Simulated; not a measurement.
# Lattice constant a of zinc-blende II-VI compounds: measurement against PBE

Computed values from the program (plane waves, PAW); cells keep the symmetry of their structure type. The program is a plane-wave DFT code; potentials: the later of its two PAW sets. Static lattice, each level relaxed to under 0.1 GPa.

Here x stands for PBE a and y for measured a.

```csv
solid,PBE a (Å),measured a (Å),basis of the measured value
BeSe,5.178,?,"unstated, as measured"
ZnS,5.443,5.410,"room temperature, as measured"
CdS,5.927,5.832,"room temperature, as measured"
HgS,5.991,5.841,"295 K, as measured"
CdSe,6.196,6.077,"room temperature, as measured"
HgSe,6.260,6.085,"293 K, as measured"
CdTe,6.618,6.480,"room temperature, as measured"
```

Task: Using a straight line, estimate the missing y at x = 5.178 from the other rows, showing the fit.

Result: With u = x - 6.1, the rows have u = -0.6570, -0.1730, -0.1090, 0.0960, 0.1600, 0.5180. Means: u -0.027500, y 5.9542. About the means, the sum of products is 0.69609 and the sum of squares of u is 0.77206; the slope is their ratio. Least squares gives y = 5.9790 + 0.9016·u. Residuals (row less fit): 0.0234, 0.0090, -0.0397, 0.0114, -0.0383, 0.0340; standard error 0.0352 (degrees of freedom: 4). The slope is 0.902 with a standard error of 0.040. Before the fit, PBE less measured has mean 0.1183, mean absolute 0.1183 and median absolute 0.1285 Å over these 6 rows. At the withheld row, u = -0.9220, so y = 5.9790 + 0.9016 × (-0.9220) = 5.1477 Å. The measured value is 5.139 Å, 0.0087 Å below the prediction (0.6 % of the range of y in the table). The row lies outside the fitted rows, so this is an extrapolation. From the scatter of the fitted rows alone, a prediction at this place has a standard error of 0.0522 Å, so the miss is 0.2 times that.

Plain PBE misses this row by 0.039 Å. These measured values aren't marked as zero-point corrected, so thermal and zero-point effects can be part of a miss beside the level's own error; see the basis column. CdS is here a metastable form; wurtzite is the usual one. HgS is here metacinnabar; cinnabar is the stable form. CdSe stands in this structure, whereas wurtzite is the usual form. The rows are a random draw of 7 from the 11 solids that have both values on this basis (room or unstated temperature), of 13 computed in this series. Not drawn: V to Ni and open 4f shells, rows kept for tests, unfit runs, cells that left their space group, values derived or compiled from fits, values whose temperature is given only as extrapolated, encyclopaedia, home-page and unnamed sources, sources from 2025 on, soft halide and hydride lattices, cells with moments, not at rest, warned of a lower state, or off the usual phase with no note on it here. Measured values as quoted by these papers, many of them computational: BeSe Fabio Bernardini et al., Physical review. B, Condensed matter (2000), arXiv:cond-mat/0007180; ZnS Martin Albrecht et al., Physical review. B, Condensed matter (1997), arXiv:cond-mat/9706128; CdS arXiv:1206.3780; HgS Cardona et al., (2009), arXiv:0908.2634; CdSe arXiv:1206.3780; HgSe Cardona et al., (2009), arXiv:0908.2634; CdTe M J Lucero et al., Journal of Physics Condensed Matter (2012), arXiv:1111.4515.
